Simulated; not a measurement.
# SiNH₂+ (quintet): one geometry, many settings

Aim: run SiNH₂+ (quintet) at one geometry under a spread of methods and options, and see what each costs and gives.

Computed with an electronic-structure code, Gaussian basis. Level: the settings change from run to run.

20 further runs of the same task are left out: 2 for a known fault of the program, 6 that didn't finish, 12 set aside as unsound or not needed. Runs told in other sessions of the task aren't counted.

## Step 1: What is computed

The geometry is a PBE0/def2-TZVP stationary point (not a proven minimum) of the parent state, kept for this charge and spin.

4 atoms, charge 1, spin multiplicity 5.

Atoms are counted from 1 here; the program's logs count them from 0.

Bond lengths: Si1–N2 1.726 Å, N2–H3 1.004 Å, N2–H4 1.004 Å. Angles: Si1–N2–H3 121.8°, Si1–N2–H4 121.8°, H3–N2–H4 116.4°.

## Step 2: HF (UHF)/def2-SVP

File in.yaml:

```yaml
crystal:
  periodic: [false, false, false]
  atoms:
    - {symbol: Si, position_ang: [0.000000, 0.000000, 0.651167]}
    - {symbol: N, position_ang: [0.000000, 0.000000, -1.074836]}
    - {symbol: H, position_ang: [0.000000, -0.852806, -1.603987]}
    - {symbol: H, position_ang: [0.000000, 0.852806, -1.603987]}
basis:
  gaussian: {orbitals: def2-SVP}
total_charge: 1
magnetization: {spin_polarized: true, initial_magnetization: 4}
hamiltonian: {xc: hf}
accuracy: high
scf: {lower_state_search: light}
output: {forces: true, orbitals: {seedname: orbitals}}
```

Command:

```sh
dft run in.yaml --threads 1 --pin off --events-out ev --progress --plain --max-ram 2393MiB
```

What it wrote:

```text
Functional definition: HF
  name "HF"
  cite "Fock, Z. Phys. 61, 126 (1930) doi:10.1007/BF01340294"
  parent pbe
  exchange = exact_x
  correlation = 0
835 factors; integrals over basis functions are off by at most 3.7e-9 eV
mean field evaluation 1: about -9357.7971 eV, gradient 1.9e1 eV
mean field evaluation 2: about -9357.8028 eV, gradient 1.9e1 eV
mean field evaluation 4: about -9359.8368 eV, gradient 2.1e0 eV
mean field evaluation 8: about -9359.8970 eV, gradient 5.5e-2 eV
mean field -9359.89703347 eV, -343.9698716138 hartree, gradient 2.1e-8 eV, S^2 6.008341; 0 other end points of the search recorded, 0 dependent functions left out
the calculation of the forces begins
reference -9359.89703347 eV, -343.9698716138 hartree; 13, 9 occupied and 29, 33 virtual orbitals, 835 factors
Total energy: -9359.89703347 eV, -343.9698716138 hartree
Atom 0 at     0.000000     0.000000     0.651167 Å, force     0.000000     0.000000     4.886633 eV/Å
Atom 1 at     0.000000     0.000000    -1.074836 Å, force    -0.000000     0.000000    -3.461986 eV/Å
Atom 2 at     0.000000    -0.852806    -1.603987 Å, force    -0.000000    -0.456006    -0.712323 eV/Å
Atom 3 at     0.000000     0.852806    -1.603987 Å, force    -0.000000     0.456006    -0.712323 eV/Å
Dipole moment:     0.000000    -0.000000    -0.655242 e Å
```

Run time: 0.48 s. Hardware: 1 thread of Arm Neoverse V2, shared host.

From the report: ⟨S²⟩ of the determinant 6.008 (pure quintet: 6.00).

## Step 3: CCSD on ROHF/cc-pVDZ

File in.yaml:

```yaml
crystal:
  periodic: [false, false, false]
  atoms:
    - {symbol: Si, position_ang: [0.000000, 0.000000, 0.651167]}
    - {symbol: N, position_ang: [0.000000, 0.000000, -1.074836]}
    - {symbol: H, position_ang: [0.000000, -0.852806, -1.603987]}
    - {symbol: H, position_ang: [0.000000, 0.852806, -1.603987]}
basis:
  gaussian: {orbitals: cc-pVDZ}
total_charge: 1
magnetization: {spin_polarized: false, initial_magnetization: 4}
correlation: {method: ccsd, electrons: outside_noble_gas}
scf: {lower_state_search: off}
output: {forces: true}
```

Same command.

What it wrote (excerpt; [...] marks lines left out):

```text
Functional definition: HF
  name "HF"
  cite "Fock, Z. Phys. 61, 126 (1930) doi:10.1007/BF01340294"
  parent pbe
[...]
407 factors; integrals over basis functions are off by at most 1.4e-3 eV
[...]
mean field -9363.52192948 eV, -344.1030840851 hartree, gradient 1.3e-6 eV, S^2 6.000000; 0 other end points of the search recorded, 0 dependent functions left out
6 core orbitals not correlated: weight in the atoms' cores, before any rotation towards them, 1.000 or more for the frozen orbitals, at most 0.000 for the correlated occupied ones
reference -9363.52192948 eV, -344.1030840851 hartree; 7, 3 occupied and 29, 33 virtual orbitals, 407 factors
second order -4.41026882 eV of doubles, -0.08471507 eV of singles
cycle   1  -4.96709784 eV  change   -4.7e-1 eV  update   4.7e-2
[...]
cycle  10  -5.15612148 eV  change   -1.3e-6 eV  update   1.7e-6
[...]
Total energy: -9368.67805095 eV, -344.2925680544 hartree
Atom 0 at     0.000000     0.000000     0.651167 Å, force    -0.000000    -0.000000     5.380985 eV/Å
Atom 1 at     0.000000     0.000000    -1.074836 Å, force     0.000000     0.000000    -3.227021 eV/Å
Atom 2 at     0.000000    -0.852806    -1.603987 Å, force    -0.000000    -1.076197    -1.076982 eV/Å
Atom 3 at     0.000000     0.852806    -1.603987 Å, force    -0.000000     1.076197    -1.076982 eV/Å
Dipole moment:     0.000000     0.000000    -0.658913 e Å
Checks for a lower state left out: starts, cluster_reference, orbital_swaps, neighbouring_geometries, increment
```

Run time: 1.3 s. Hardware: 1 thread of Arm Neoverse V2, shared host.

From the report: correlation -5.1561 eV; T1 0.015; largest double amplitude 0.06.

## Step 4: BCCD on UHF/cc-pVDZ

in.yaml: that of step 3 with these lines changed.

```diff
@@ -10,5 +10,4 @@
 total_charge: 1
-magnetization: {spin_polarized: false, initial_magnetization: 4}
-correlation: {method: ccsd, electrons: outside_noble_gas}
-scf: {lower_state_search: off}
+magnetization: {spin_polarized: true, initial_magnetization: 4}
+correlation: {method: bccd, electrons: valence}
 output: {forces: true}
```

The command is unchanged.

What it wrote (excerpt; [...] marks lines left out):

```text
Functional definition: HF
  name "HF"
  cite "Fock, Z. Phys. 61, 126 (1930) doi:10.1007/BF01340294"
  parent pbe
[...]
407 factors; integrals over basis functions are off by at most 1.4e-3 eV
[...]
mean field -9363.65316930 eV, -344.1079070595 hartree, gradient 2.0e-6 eV, S^2 6.008354; 0 other end points of the search recorded, 0 dependent functions left out
6 core orbitals not correlated: weight in the atoms' cores, before any rotation towards them, 1.000 or more for the frozen orbitals, at most 0.000 for the correlated occupied ones
reference -9363.65316930 eV, -344.1079070595 hartree; 7, 3 occupied and 29, 33 virtual orbitals, 407 factors
second order -4.35959076 eV of doubles, -0.00000000 eV of singles
cycle   1  -4.84031987 eV  change   -4.8e-1 eV  update   4.7e-2
[...]
cycle  10  -5.02364764 eV  change   -1.3e-6 eV  update   1.5e-6
[...]
Total energy: -9368.67681694 eV, -344.2925227052 hartree
Atom 0 at     0.000000     0.000000     0.651167 Å, force    -0.000000     0.000000     5.379917 eV/Å
Atom 1 at     0.000000     0.000000    -1.074836 Å, force    -0.000000    -0.000000    -3.226781 eV/Å
Atom 2 at     0.000000    -0.852806    -1.603987 Å, force    -0.000000    -1.074597    -1.076568 eV/Å
Atom 3 at     0.000000     0.852806    -1.603987 Å, force    -0.000000     1.074597    -1.076568 eV/Å
Dipole moment:     0.000000     0.000000    -0.658670 e Å
```

It took 1.8 s on 1 thread of Arm Neoverse V2, shared host.

From the report: ⟨S²⟩ of the determinant 6.008 (pure quintet: 6.00); correlation -5.0236 eV; largest double amplitude 0.06.

## Step 5: MP2 on UHF/cc-pVDZ

in.yaml: that of step 4 with these lines changed.

```diff
@@ -11,3 +11,3 @@
 magnetization: {spin_polarized: true, initial_magnetization: 4}
-correlation: {method: bccd, electrons: valence}
-output: {forces: true}
+correlation: {method: mp2, electrons: outside_noble_gas}
+scf: {lower_state_search: full}
```

Same command.

What it wrote (excerpt; [...] marks lines left out):

```text
Functional definition: HF
  name "HF"
  cite "Fock, Z. Phys. 61, 126 (1930) doi:10.1007/BF01340294"
  parent pbe
[...]
407 factors; integrals over basis functions are off by at most 1.4e-3 eV
[...]
mean field -9363.65316930 eV, -344.1079070595 hartree, gradient 2.0e-6 eV, S^2 6.008354; 6 other end points of the search recorded, 0 dependent functions left out
6 core orbitals not correlated: weight in the atoms' cores, before any rotation towards them, 1.000 or more for the frozen orbitals, at most 0.000 for the correlated occupied ones
reference -9363.65316930 eV, -344.1079070595 hartree; 7, 3 occupied and 29, 33 virtual orbitals, 407 factors
second order -4.35959076 eV of doubles, -0.00000000 eV of singles
Total energy: -9368.01276005 eV, -344.2681190648 hartree
```

Wall time 0.51 s (1 thread of Arm Neoverse V2, shared host).

From the report: ⟨S²⟩ of the determinant 6.008 (pure quintet: 6.00).

## Step 6: CCSDT on ROHF/def2-SVP

in.yaml: that of step 5 with these lines changed.

```diff
@@ -8,6 +8,5 @@
 basis:
-  gaussian: {orbitals: cc-pVDZ}
+  gaussian: {orbitals: def2-SVP}
 total_charge: 1
-magnetization: {spin_polarized: true, initial_magnetization: 4}
-correlation: {method: mp2, electrons: outside_noble_gas}
-scf: {lower_state_search: full}
+magnetization: {spin_polarized: false, initial_magnetization: 4}
+correlation: {method: ccsdt, electrons: outside_noble_gas, diis_vectors: 2}
```

Launched as before.

What it wrote (excerpt; [...] marks lines left out):

```text
Functional definition: HF
  name "HF"
  cite "Fock, Z. Phys. 61, 126 (1930) doi:10.1007/BF01340294"
  parent pbe
[...]
730 factors; integrals over basis functions are off by at most 2.4e-7 eV
[...]
mean field -9359.76575474 eV, -343.9650472097 hartree, gradient 1.1e-6 eV, S^2 6.000000; 0 other end points of the search recorded, 0 dependent functions left out
6 core orbitals not correlated: weight in the atoms' cores, before any rotation towards them, 1.000 or more for the frozen orbitals, at most 0.000 for the correlated occupied ones
reference -9359.76575474 eV, -343.9650472097 hartree; 7, 3 occupied and 29, 33 virtual orbitals, 730 factors
second order -4.41813218 eV of doubles, -0.08434490 eV of singles
cycle   1  -4.96601573 eV  change   -4.6e-1 eV  update   5.0e-2
[...]
cycle  20  -5.26098957 eV  change   -4.7e-7 eV  update   5.6e-7
Total energy: -9365.02674431 eV, -344.1583850104 hartree
```

It took 5.5 s on 1 thread of Arm Neoverse V2, shared host.

From the report: correlation -5.2610 eV; T1 0.015; largest double amplitude 0.05.

## Step 7: CCSD on ROHF/6-31G*

in.yaml: that of step 6 with these lines changed.

```diff
@@ -8,5 +8,8 @@
 basis:
-  gaussian: {orbitals: def2-SVP}
+  gaussian: {orbitals: "6-31G*"}
 total_charge: 1
 magnetization: {spin_polarized: false, initial_magnetization: 4}
-correlation: {method: ccsdt, electrons: outside_noble_gas, diis_vectors: 2}
+hamiltonian: {pseudopotentials: {relativity: scalar}}
+correlation: {method: ccsd, electrons: outside_noble_gas}
+accuracy: high
+output: {forces: true}
```

The command is unchanged.

What it wrote (excerpt; [...] marks lines left out):

```text
Functional definition: HF
  name "HF"
  cite "Fock, Z. Phys. 61, 126 (1930) doi:10.1007/BF01340294"
  parent pbe
[...]
746 factors; integrals over basis functions are off by at most 3.5e-9 eV
[...]
mean field -9378.51076251 eV, -344.6539135394 hartree, gradient 1.2e-8 eV, S^2 6.000000; 0 other end points of the search recorded, 0 dependent functions left out
6 core orbitals not correlated: weight in the atoms' cores, before any rotation towards them, 1.000 or more for the frozen orbitals, at most 0.000 for the correlated occupied ones
reference -9378.51076251 eV, -344.6539135394 hartree; 7, 3 occupied and 25, 29 virtual orbitals, 746 factors
second order -4.15378710 eV of doubles, -0.08622422 eV of singles
cycle   1  -4.68201230 eV  change   -4.4e-1 eV  update   4.4e-2
[...]
cycle  20  -4.86250374 eV  change   7.5e-10 eV  update  5.1e-10
[...]
Total energy: -9383.37326625 eV, -344.8326072560 hartree
Relativity: scalar
Atom 0 at     0.000000     0.000000     0.651167 Å, force     0.000000     0.000000     5.023992 eV/Å
Atom 1 at     0.000000     0.000000    -1.074836 Å, force    -0.000000    -0.000000    -3.111958 eV/Å
Atom 2 at     0.000000    -0.852806    -1.603987 Å, force    -0.000000    -0.925859    -0.956017 eV/Å
Atom 3 at     0.000000     0.852806    -1.603987 Å, force     0.000000     0.925859    -0.956017 eV/Å
Dipole moment:    -0.000000     0.000000    -0.675717 e Å
```

Run time: 2.6 s. Hardware: 1 thread of Arm Neoverse V2, shared host.

From the report: correlation -4.8625 eV; T1 0.015; largest double amplitude 0.04.

## Step 8: NEVPT2(4,5)/cc-pVDZ

File in.yaml:

```yaml
crystal:
  periodic: [false, false, false]
  atoms:
    - {symbol: Si, position_ang: [0.000000, 0.000000, 0.651167]}
    - {symbol: N, position_ang: [0.000000, 0.000000, -1.074836]}
    - {symbol: H, position_ang: [0.000000, -0.852806, -1.603987]}
    - {symbol: H, position_ang: [0.000000, 0.852806, -1.603987]}
basis:
  gaussian: {orbitals: cc-pVDZ}
total_charge: 1
magnetization: {spin_polarized: false, initial_magnetization: 4}
correlation: {method: sc_nevpt2, electrons: outside_noble_gas, active_space: {window: {electrons: 4, orbitals: 5}}}
```

The command is unchanged.

What it wrote:

```text
Functional definition: HF
  name "HF"
  cite "Fock, Z. Phys. 61, 126 (1930) doi:10.1007/BF01340294"
  parent pbe
  exchange = exact_x
  correlation = 0
407 factors; integrals over basis functions are off by at most 1.4e-3 eV
mean field evaluation 1: about -9361.5963 eV, gradient 2.3e1 eV
mean field evaluation 2: about -9361.5990 eV, gradient 2.3e1 eV
mean field evaluation 4: about -9363.4928 eV, gradient 2.5e0 eV
mean field evaluation 8: about -9363.5219 eV, gradient 2.8e-4 eV
mean field -9363.52192948 eV, -344.1030840851 hartree, gradient 1.3e-6 eV, S^2 6.000000; 0 other end points of the search recorded, 0 dependent functions left out
reference -9363.52192948 eV, -344.1030840851 hartree; 13, 9 occupied and 29, 33 virtual orbitals, 407 factors
state -9363.52192948 eV, -344.1030840851 hartree
state -9363.52192948 eV, -344.1030840851 hartree; corrected -9367.97583893 eV, -344.2667622388 hartree
WARN: 1 active orbitals are nearly empty or full. The corrections depend on them more than the energy does, and are more stable in an active space without them
Total energy: -9367.97583893 eV, -344.2667622388 hartree
```

Wall time 0.48 s (1 thread of Arm Neoverse V2, shared host).

From the report: 2 determinants; active occupations 1.00, 1.00, 1.00, 1.00, 0.00. The report marks this result as in doubt.

## Step 9: CCSD(T)/STO-3G

File in.yaml:

```yaml
crystal:
  periodic: [false, false, false]
  atoms:
    - {symbol: Si, position_ang: [0.000000, 0.000000, 0.651167]}
    - {symbol: N, position_ang: [0.000000, 0.000000, -1.074836]}
    - {symbol: H, position_ang: [0.000000, -0.852806, -1.603987]}
    - {symbol: H, position_ang: [0.000000, 0.852806, -1.603987]}
basis:
  gaussian: {orbitals: STO-3G}
total_charge: 1
magnetization: {spin_polarized: true, initial_magnetization: 4}
hamiltonian: {xc: {name: B3LYP}}
correlation: {method: ccsd_t, electrons: outside_noble_gas, diis_vectors: 12}
```

Launched as before.

What it wrote (excerpt; [...] marks lines left out):

```text
Functional definition: B3LYP
  name "B3LYP"
  cite "Stephens, Devlin, Chabalowski & Frisch, J. Phys. Chem. 98, 11623 (1994) doi:10.1021/j100096a001"
  cite "Becke, Phys. Rev. A 38, 3098 (1988) doi:10.1103/PhysRevA.38.3098"
  cite "Lee, Yang & Parr, Phys. Rev. B 37, 785 (1988) doi:10.1103/PhysRevB.37.785"
  cite "Vosko, Wilk & Nusair, Can. J. Phys. 58, 1200 (1980) doi:10.1139/p80-159"
[...]
186 factors; integrals over basis functions are off by at most 1.9e-5 eV
[...]
mean field -9274.41805525 eV, -340.8285771041 hartree, gradient 7.1e-7 eV, S^2 6.002032; 0 other end points of the search recorded, 0 dependent functions left out
6 core orbitals not correlated: weight in the atoms' cores, before any rotation towards them, 0.999 or more for the frozen orbitals, at most 0.000 for the correlated occupied ones
reference -9255.20262948 eV, -340.1224232316 hartree; 7, 3 occupied and 3, 7 virtual orbitals, 186 factors
second order -1.07615369 eV of doubles, -0.05029452 eV of singles
cycle   1  -1.38886054 eV  change   -2.6e-1 eV  update   3.8e-2
[...]
cycle   9  -1.55215793 eV  change   -2.9e-6 eV  update   2.0e-6
perturbative correction -0.00864560 eV, -0.0003177198 hartree
Total energy: -9256.76343300 eV, -340.1797817033 hartree
```

Run time: 0.57 s. Hardware: 1 thread of Arm Neoverse V2, shared host.

From the report: ⟨S²⟩ of the determinant 6.002 (pure quintet: 6.00); correlation -1.5608 eV; T1 0.013; largest double amplitude 0.06. The orbitals are Kohn-Sham ones, so correlation energy and T1 don't compare with those on Hartree-Fock orbitals.

## Step 10: CISD/6-31++G**

File in.yaml:

```yaml
crystal:
  periodic: [false, false, false]
  atoms:
    - {symbol: Si, position_ang: [0.000000, 0.000000, 0.651167]}
    - {symbol: N, position_ang: [0.000000, 0.000000, -1.074836]}
    - {symbol: H, position_ang: [0.000000, -0.852806, -1.603987]}
    - {symbol: H, position_ang: [0.000000, 0.852806, -1.603987]}
basis:
  gaussian: {orbitals: "6-31++G**"}
total_charge: 1
magnetization: {spin_polarized: false, initial_magnetization: 4}
hamiltonian: {pseudopotentials: {relativity: scalar}}
correlation: {active_space: {ras: {orbitals: [3, 4, 41], electrons: 10, max_holes: 2, max_particles: 2}, fixed_orbitals: true}}
output: {forces: true}
```

The command is unchanged.

What it wrote (excerpt; [...] marks lines left out):

```text
Functional definition: HF
  name "HF"
  cite "Fock, Z. Phys. 61, 126 (1930) doi:10.1007/BF01340294"
  parent pbe
[...]
478 factors; integrals over basis functions are off by at most 1.2e-3 eV
[...]
mean field -9378.78104099 eV, -344.6638460904 hartree, gradient 1.4e-6 eV, S^2 6.000000; 0 other end points of the search recorded, 0 dependent functions left out
reference -9378.78104099 eV, -344.6638460904 hartree; 13, 9 occupied and 41, 45 virtual orbitals, 478 factors
state -9383.73394585 eV, -344.8458619868 hartree
[...]
Total energy: -9383.73394585 eV, -344.8458619868 hartree
Relativity: scalar
Atom 0 at     0.000000     0.000000     0.651167 Å, force     0.000000     0.000000     4.853887 eV/Å
Atom 1 at     0.000000     0.000000    -1.074836 Å, force    -0.000000     0.000000    -3.313989 eV/Å
Atom 2 at     0.000000    -0.852806    -1.603987 Å, force     0.000000    -0.613710    -0.769949 eV/Å
Atom 3 at     0.000000     0.852806    -1.603987 Å, force     0.000000     0.613710    -0.769949 eV/Å
Dipole moment:     0.000000    -0.000000    -0.661426 e Å
```

Run time: 13 s. Hardware: 1 thread of Arm Neoverse V2, shared host; peak memory 0.28 GiB.

From the report: 104,014 determinants.

## Step 11: The runs in one table

Where basis and cores are those of an earlier UCCSDT(Q)/cc-pVDZ run (-9368.7972 eV), and the records show the same count of frozen orbitals and kind of state, the miss against it is given; a blank cell means that this couldn't be shown. † marks a result that the program doubts.

```csv
level,correlated,functions,energy (eV),from UCCSDT(Q) (meV),time
HF (UHF)/def2-SVP,,42,-9359.8970,,0.48 s
CCSD on ROHF/cc-pVDZ,outside noble gas,42,-9368.6781,119.1,1.3 s
BCCD on UHF/cc-pVDZ,valence,42,-9368.6768,120.3,1.8 s
MP2 on UHF/cc-pVDZ,outside noble gas,42,-9368.0128,784.4,0.51 s
CCSDT on ROHF/def2-SVP,outside noble gas,42,-9365.0267,,5.5 s
CCSD on ROHF/6-31G* (relativity set),outside noble gas,38,-9383.3733,,2.6 s
"NEVPT2(4,5)/cc-pVDZ †",outside noble gas,42,-9367.9758,821.3,0.48 s
CCSD(T)/STO-3G (on B3LYP orbitals),outside noble gas,16,-9256.7634,,0.57 s
CISD/6-31++G** (relativity set),outside noble gas,54,-9383.7339,,13 s
```

## Step 12: What came out

```
quantity                                  value
    runs                                      9
quickest              HF (UHF)/def2-SVP, 0.48 s
 slowest  CISD/6-31++G** (relativity set), 13 s
```

Total energies in different bases, with other cores or another treatment of relativity can't be set against each other. CISD/6-31++G** (relativity set) took 27 times as long as HF (UHF)/def2-SVP; the jobs differ in more than the method. Among the correlated runs with a miss given, it spans +119 to +821 meV.
